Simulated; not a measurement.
**BNH3 (quartet): one geometry, many settings at distance B1–H4 along a hydrogen transfer = 1.283 Å**

Aim: run BNH3 (quartet) at one geometry under a spread of methods and options, and see what each costs and gives.

The runs use an electronic-structure code, Gaussian basis; the settings change from run to run.

16 further runs of the same task are left out: 4 for a known fault of the program, 10 that didn't finish, 2 set aside as unsound or not needed.

## Step 1: The geometry

The geometry derives from fragments relaxed apart (PBE0/def2-TZVP) and kept rigid, so it is no stationary point. A hydrogen atom is moved between rigid fragments.

5 atoms, charge 0, spin multiplicity 4.

Atoms are counted from 1 here; the program's logs count them from 0.

Bond lengths: B1–H2 1.193 Å, B1–H3 1.193 Å, B1–H4 1.283 Å. Angles: H2–B1–H3 120.0°, H2–B1–H4 120.0°, H3–B1–H4 120.0°.

## Step 2: MRCISD+Q(relaxed)(5,6)/STO-3G

Input file in.yaml:

```yaml
crystal:
  periodic: [false, false, false]
  atoms:
    - {symbol: B, position_ang: [-1.441063, 0.000000, 0.000000]}
    - {symbol: H, position_ang: [-2.037797, 1.033571, 0.000000]}
    - {symbol: H, position_ang: [-2.037797, -1.033571, 0.000000]}
    - {symbol: H, position_ang: [-0.158063, 0.000000, 0.000000]}
    - {symbol: N, position_ang: [1.416937, 0.000000, 0.000000]}
basis:
  gaussian: {orbitals: STO-3G}
magnetization: {spin_polarized: false, initial_magnetization: 3}
correlation: {method: fic_mrcisd_q_relaxed, electrons: outside_noble_gas, active_space: {window: {electrons: 5, orbitals: 6}}}
```

Started as:

```
dft run in.yaml --threads 1 --pin off --events-out ev --progress --plain --max-ram 2393MiB
```

Output:

```text
Functional definition: HF
  name "HF"
  cite "Fock, Z. Phys. 61, 126 (1930) doi:10.1007/BF01340294"
  parent pbe
  exchange = exact_x
  correlation = 0
163 factors; integrals over basis functions are off by at most 3.5e-5 eV
mean field evaluation 1: about -2168.1820 eV, gradient 1.3e1 eV
mean field evaluation 2: about -2168.2199 eV, gradient 1.3e1 eV
mean field evaluation 4: about -2170.0788 eV, gradient 9.9e-1 eV
mean field evaluation 8: about -2170.0853 eV, gradient 1.9e-4 eV
mean field -2170.08530117 eV, -79.7491638814 hartree, gradient 2.5e-6 eV, S^2 3.750000; 0 other end points of the search recorded, 0 dependent functions left out
reference -2170.08530117 eV, -79.7491638814 hartree; 9, 6 occupied and 4, 7 virtual orbitals, 163 factors
state -2170.59286646 eV, -79.7678165618 hartree
contracted CI cycle   1: correlation -0.00000000 eV, -0.0000000000 hartree, residual 6.99e0 eV
contracted CI cycle   2: correlation -1.05464544 eV, -0.0387575050 hartree, residual 1.12e0 eV
contracted CI cycle   3: correlation -1.08075464 eV, -0.0397170006 hartree, residual 2.40e-1 eV
contracted CI cycle   4: correlation -1.08208640 eV, -0.0397659417 hartree, residual 8.90e-2 eV
contracted CI cycle   5: correlation -1.08231390 eV, -0.0397743020 hartree, residual 3.71e-2 eV
contracted CI cycle   6: correlation -1.08235016 eV, -0.0397756348 hartree, residual 1.36e-2 eV
contracted CI cycle   7: correlation -1.08235454 eV, -0.0397757959 hartree, residual 4.72e-3 eV
contracted CI cycle   8: correlation -1.08235505 eV, -0.0397758145 hartree, residual 1.70e-3 eV
contracted CI cycle   9: correlation -1.08235512 eV, -0.0397758169 hartree, residual 3.58e-4 eV
state -2170.59286646 eV, -79.7678165618 hartree; corrected -2171.70225557 eV, -79.8085858596 hartree
Total energy: -2171.70225557 eV, -79.8085858596 hartree
```

Run time: 0.72 s. Hardware: 1 thread of Arm Neoverse V2, shared host.

From the report: 28 determinants; active occupations 1.98, 1.00, 1.00, 1.00, 0.02, 0.00.

## Step 3: CASSCF(3,5)/STO-3G

in.yaml, as its differences from that of step 2:

```diff
@@ -11,2 +11,3 @@
 magnetization: {spin_polarized: false, initial_magnetization: 3}
-correlation: {method: fic_mrcisd_q_relaxed, electrons: outside_noble_gas, active_space: {window: {electrons: 5, orbitals: 6}}}
+correlation: {active_space: {window: {electrons: 3, orbitals: 5}, states: [{multiplicity: 4, weights: [0.5, 1, 0.5]}]}}
+scf: {lower_state_search: full}
```

Same command.

Output (excerpt; [...] marks lines left out):

```text
Functional definition: HF
  name "HF"
  cite "Fock, Z. Phys. 61, 126 (1930) doi:10.1007/BF01340294"
  parent pbe
[...]
197 factors; integrals over basis functions are off by at most 2.5e-8 eV
[...]
mean field -2170.08537586 eV, -79.7491666262 hartree, gradient 2.5e-6 eV, S^2 3.750000; 6 other end points of the search recorded, 0 dependent functions left out
reference -2170.08537586 eV, -79.7491666262 hartree; 9, 6 occupied and 4, 7 virtual orbitals, 197 factors
state -2167.39444817 eV, -79.6502768577 hartree
state -2163.35259259 eV, -79.5017414045 hartree
state -2159.58616398 eV, -79.3633277062 hartree
Total energy: -2163.42144933 eV, -79.5042718432 hartree
```

It took 0.12 s on 1 thread of Arm Neoverse V2, shared host.

From the report: 10 determinants; active occupations (of the averaged states) 1.00, 0.75, 0.75, 0.49, 0.01.

## Step 4: MRCISD+Q(9,7)/STO-3G

in.yaml, as its differences from that of step 3:

```diff
@@ -11,3 +11,4 @@
 magnetization: {spin_polarized: false, initial_magnetization: 3}
-correlation: {active_space: {window: {electrons: 3, orbitals: 5}, states: [{multiplicity: 4, weights: [0.5, 1, 0.5]}]}}
-scf: {lower_state_search: full}
+hamiltonian: {pseudopotentials: {relativity: none}}
+correlation: {method: fic_mrcisd_q, electrons: valence, active_space: {window: {electrons: 9, orbitals: 7}, states: [{multiplicity: 4, weights: [0.5, 1, 1]}, {multiplicity: 6, weights: [1]}]}}
+scf: {lower_state_search: light}
```

The command is unchanged.

Output:

```text
Functional definition: HF
  name "HF"
  cite "Fock, Z. Phys. 61, 126 (1930) doi:10.1007/BF01340294"
  parent pbe
  exchange = exact_x
  correlation = 0
197 factors; integrals over basis functions are off by at most 2.5e-8 eV
mean field evaluation 1: about -2168.1820 eV, gradient 1.3e1 eV
mean field evaluation 2: about -2168.2200 eV, gradient 1.3e1 eV
mean field evaluation 4: about -2170.0789 eV, gradient 9.9e-1 eV
mean field evaluation 8: about -2170.0854 eV, gradient 1.9e-4 eV
mean field -2170.08537586 eV, -79.7491666262 hartree, gradient 2.5e-6 eV, S^2 3.750000; 0 other end points of the search recorded, 0 dependent functions left out
reference -2170.08537586 eV, -79.7491666262 hartree; 9, 6 occupied and 4, 7 virtual orbitals, 197 factors
state -2169.63073159 eV, -79.7324587575 hartree
state -2165.32901862 eV, -79.5743737214 hartree
state -2162.94003845 eV, -79.4865803198 hartree
contracted CI cycle   1: correlation 0.00000000 eV, 0.0000000000 hartree, residual 8.98e0 eV
contracted CI cycle   2: correlation -1.91260081 eV, -0.0702867835 hartree, residual 1.83e0 eV
contracted CI cycle   3: correlation -1.99646143 eV, -0.0733686044 hartree, residual 3.35e-1 eV
contracted CI cycle   4: correlation -1.99906326 eV, -0.0734642197 hartree, residual 7.08e-2 eV
contracted CI cycle   5: correlation -1.99917012 eV, -0.0734681468 hartree, residual 1.53e-2 eV
contracted CI cycle   6: correlation -1.99917533 eV, -0.0734683384 hartree, residual 3.44e-3 eV
contracted CI cycle   7: correlation -1.99917561 eV, -0.0734683485 hartree, residual 6.92e-4 eV
state -2169.63073159 eV, -79.7324587575 hartree; corrected -2171.74019022 eV, -79.8099799324 hartree
contracted CI cycle   1: correlation 0.00000000 eV, 0.0000000000 hartree, residual 7.66e0 eV
contracted CI cycle   2: correlation -1.40597313 eV, -0.0516685596 hartree, residual 1.38e0 eV
contracted CI cycle   3: correlation -1.45280606 eV, -0.0533896379 hartree, residual 2.59e-1 eV
contracted CI cycle   4: correlation -1.45448718 eV, -0.0534514178 hartree, residual 5.39e-2 eV
contracted CI cycle   5: correlation -1.45455571 eV, -0.0534539365 hartree, residual 1.34e-2 eV
contracted CI cycle   6: correlation -1.45456006 eV, -0.0534540962 hartree, residual 3.87e-3 eV
contracted CI cycle   7: correlation -1.45456048 eV, -0.0534541115 hartree, residual 1.21e-3 eV
state -2165.32901862 eV, -79.5743737214 hartree; corrected -2166.84242068 eV, -79.6299902215 hartree
contracted CI cycle   1: correlation 0.00000000 eV, 0.0000000000 hartree, residual 7.77e0 eV
contracted CI cycle   2: correlation -1.51359117 eV, -0.0556234494 hartree, residual 1.42e0 eV
contracted CI cycle   3: correlation -1.56404565 eV, -0.0574776176 hartree, residual 2.71e-1 eV
contracted CI cycle   4: correlation -1.56574738 eV, -0.0575401549 hartree, residual 5.53e-2 eV
contracted CI cycle   5: correlation -1.56581415 eV, -0.0575426086 hartree, residual 1.04e-2 eV
contracted CI cycle   6: correlation -1.56581648 eV, -0.0575426941 hartree, residual 1.84e-3 eV
contracted CI cycle   7: correlation -1.56581656 eV, -0.0575426973 hartree, residual 3.87e-4 eV
state -2162.94003845 eV, -79.4865803198 hartree; corrected -2164.57713706 eV, -79.5467425839 hartree
state -2163.53950180 eV, -79.5086101915 hartree
contracted CI cycle   1: correlation 0.00000000 eV, 0.0000000000 hartree, residual 7.31e0 eV
contracted CI cycle   2: correlation -1.32086515 eV, -0.0485408988 hartree, residual 1.22e0 eV
contracted CI cycle   3: correlation -1.36155729 eV, -0.0500363077 hartree, residual 2.49e-1 eV
contracted CI cycle   4: correlation -1.36319188 eV, -0.0500963776 hartree, residual 6.17e-2 eV
contracted CI cycle   5: correlation -1.36329100 eV, -0.0501000201 hartree, residual 1.45e-2 eV
contracted CI cycle   6: correlation -1.36329707 eV, -0.0501002434 hartree, residual 3.64e-3 eV
contracted CI cycle   7: correlation -1.36329738 eV, -0.0501002547 hartree, residual 7.53e-4 eV
state -2163.53950180 eV, -79.5086101915 hartree; corrected -2164.95671262 eV, -79.5606917284 hartree
state -2169.89727485 eV, -79.7422540416 hartree
state -2165.14034633 eV, -79.5674401427 hartree
state -2162.76968435 eV, -79.4803199220 hartree
contracted CI cycle   1: correlation 0.00000000 eV, 0.0000000000 hartree, residual 8.62e0 eV
contracted CI cycle   2: correlation -1.65889703 eV, -0.0609633413 hartree, residual 1.77e0 eV
contracted CI cycle   3: correlation -1.73750591 eV, -0.0638521644 hartree, residual 3.14e-1 eV
contracted CI cycle   4: correlation -1.73983280 eV, -0.0639376762 hartree, residual 7.12e-2 eV
contracted CI cycle   5: correlation -1.73995496 eV, -0.0639421654 hartree, residual 1.98e-2 eV
contracted CI cycle   6: correlation -1.73996388 eV, -0.0639424933 hartree, residual 5.13e-3 eV
contracted CI cycle   7: correlation -1.73996448 eV, -0.0639425154 hartree, residual 1.15e-3 eV
state -2169.89727485 eV, -79.7422540416 hartree; corrected -2171.71389400 eV, -79.8090135638 hartree
contracted CI cycle   1: correlation 0.00000000 eV, 0.0000000000 hartree, residual 7.94e0 eV
contracted CI cycle   2: correlation -1.54908494 eV, -0.0569278217 hartree, residual 1.67e0 eV
contracted CI cycle   3: correlation -1.61883672 eV, -0.0594911520 hartree, residual 3.93e-1 eV
contracted CI cycle   4: correlation -1.62263056 eV, -0.0596305733 hartree, residual 9.42e-2 eV
contracted CI cycle   5: correlation -1.62284478 eV, -0.0596384457 hartree, residual 2.32e-2 eV
contracted CI cycle   6: correlation -1.62286018 eV, -0.0596390116 hartree, residual 7.17e-3 eV
contracted CI cycle   7: correlation -1.62286187 eV, -0.0596390736 hartree, residual 2.25e-3 eV
contracted CI cycle   8: correlation -1.62286202 eV, -0.0596390792 hartree, residual 7.31e-4 eV
state -2165.14034633 eV, -79.5674401427 hartree; corrected -2166.84117805 eV, -79.6299445557 hartree
contracted CI cycle   1: correlation 0.00000000 eV, 0.0000000000 hartree, residual 7.86e0 eV
contracted CI cycle   2: correlation -1.72024410 eV, -0.0632178046 hartree, residual 1.32e0 eV
contracted CI cycle   3: correlation -1.76594653 eV, -0.0648973378 hartree, residual 2.62e-1 eV
contracted CI cycle   4: correlation -1.76758484 eV, -0.0649575446 hartree, residual 5.47e-2 eV
contracted CI cycle   5: correlation -1.76765318 eV, -0.0649600561 hartree, residual 1.19e-2 eV
contracted CI cycle   6: correlation -1.76765671 eV, -0.0649601861 hartree, residual 3.19e-3 eV
contracted CI cycle   7: correlation -1.76765697 eV, -0.0649601956 hartree, residual 9.83e-4 eV
state -2162.76968435 eV, -79.4803199220 hartree; corrected -2164.64186239 eV, -79.5491211960 hartree
state -2163.42181117 eV, -79.5042851406 hartree
contracted CI cycle   1: correlation 0.00000000 eV, 0.0000000000 hartree, residual 7.46e0 eV
contracted CI cycle   2: correlation -1.43704992 eV, -0.0528106104 hartree, residual 1.27e0 eV
contracted CI cycle   3: correlation -1.48467041 eV, -0.0545606310 hartree, residual 3.23e-1 eV
contracted CI cycle   4: correlation -1.48832048 eV, -0.0546947689 hartree, residual 1.40e-1 eV
contracted CI cycle   5: correlation -1.48921517 eV, -0.0547276480 hartree, residual 6.04e-2 eV
contracted CI cycle   6: correlation -1.48931461 eV, -0.0547313026 hartree, residual 1.41e-2 eV
contracted CI cycle   7: correlation -1.48931927 eV, -0.0547314737 hartree, residual 3.53e-3 eV
contracted CI cycle   8: correlation -1.48931955 eV, -0.0547314841 hartree, residual 9.98e-4 eV
state -2163.42181117 eV, -79.5042851406 hartree; corrected -2164.98528802 eV, -79.5617418552 hartree
state -2169.89727485 eV, -79.7422540416 hartree; corrected -2171.71389400 eV, -79.8090135638 hartree
state -2165.14034633 eV, -79.5674401427 hartree; corrected -2166.84117805 eV, -79.6299445557 hartree
state -2162.76968435 eV, -79.4803199220 hartree; corrected -2164.64186239 eV, -79.5491211960 hartree
state -2163.42181117 eV, -79.5042851406 hartree; corrected -2164.98528802 eV, -79.5617418552 hartree
WARN: the results are in doubt because another end's mean lies 0.098 eV lower, and its corrected mean 0.023 eV higher
Total energy: -2166.37865013 eV, -79.6129469682 hartree
In doubt: another end's mean lies 0.098 eV lower, and its corrected mean 0.023 eV higher
```

It took 2.8 s on 1 thread of Arm Neoverse V2, shared host.

From the report: 68 determinants; active occupations (of the averaged states) 2.00, 1.72, 1.58, 1.00, 1.00, 0.86, 0.85. The program marks this result as in doubt; its last lines say why.

## Step 5: NEVPT2(3,8)/cc-pVDZ

Input file in.yaml:

```yaml
crystal:
  periodic: [false, false, false]
  atoms:
    - {symbol: B, position_ang: [-1.441063, 0.000000, 0.000000]}
    - {symbol: H, position_ang: [-2.037797, 1.033571, 0.000000]}
    - {symbol: H, position_ang: [-2.037797, -1.033571, 0.000000]}
    - {symbol: H, position_ang: [-0.158063, 0.000000, 0.000000]}
    - {symbol: N, position_ang: [1.416937, 0.000000, 0.000000]}
basis:
  gaussian: {orbitals: cc-pVDZ}
magnetization: {spin_polarized: false, initial_magnetization: 3}
correlation: {method: sc_nevpt2, electrons: valence, active_space: {window: {electrons: 3, orbitals: 8}}}
accuracy: high
```

The command is unchanged.

Output:

```text
Functional definition: HF
  name "HF"
  cite "Fock, Z. Phys. 61, 126 (1930) doi:10.1007/BF01340294"
  parent pbe
  exchange = exact_x
  correlation = 0
900 factors; integrals over basis functions are off by at most 3.4e-9 eV
mean field evaluation 1: about -2195.2117 eV, gradient 1.2e1 eV
mean field evaluation 2: about -2195.2118 eV, gradient 1.2e1 eV
mean field evaluation 4: about -2197.0287 eV, gradient 2.3e0 eV
mean field evaluation 8: about -2197.0876 eV, gradient 6.9e-4 eV
mean field -2197.08764060 eV, -80.7414815525 hartree, gradient 6.5e-9 eV, S^2 3.750000; 0 other end points of the search recorded, 0 dependent functions left out
reference -2197.08764060 eV, -80.7414815525 hartree; 9, 6 occupied and 34, 37 virtual orbitals, 900 factors
state -2197.47337502 eV, -80.7556570309 hartree
state -2197.47337502 eV, -80.7556570309 hartree; corrected -2201.85705219 eV, -80.9167541958 hartree
Total energy: -2201.85705219 eV, -80.9167541958 hartree
```

Wall time 3.4 s (1 thread of Arm Neoverse V2, shared host).

From the report: 17 determinants; active occupations 1.00, 1.00, 1.00, 0.00, 0.00, 0.00, 0.00, 0.00.

## Step 6: The runs in one table

 † marks a result that the program doubts.

| level | correlated | functions | energy (eV) | time |
| --- | --- | --- | --- | --- |
| MRCISD+Q(relaxed)(5,6)/STO-3G | outside noble gas | 13 | -2171.7023 | 0.72 s |
| CASSCF(3,5)/STO-3G (mean of several states) |  | 13 | -2163.4214 | 0.12 s |
| MRCISD+Q(9,7)/STO-3G (mean of several states) † | valence | 13 | -2166.3787 | 2.8 s |
| NEVPT2(3,8)/cc-pVDZ | valence | 43 | -2201.8571 | 3.4 s |

## Step 7: Results

| quantity | value |
| --- | --- |
| runs | 4 |
| quickest | CASSCF(3,5)/STO-3G (mean of several states), 0.12 s |
| slowest | NEVPT2(3,8)/cc-pVDZ, 3.4 s |

**Reading.** Total energies in different bases, with other cores or another treatment of relativity can't be set against each other. NEVPT2(3,8)/cc-pVDZ took 28 times as long as CASSCF(3,5)/STO-3G (mean of several states); the jobs differ in more than the method.
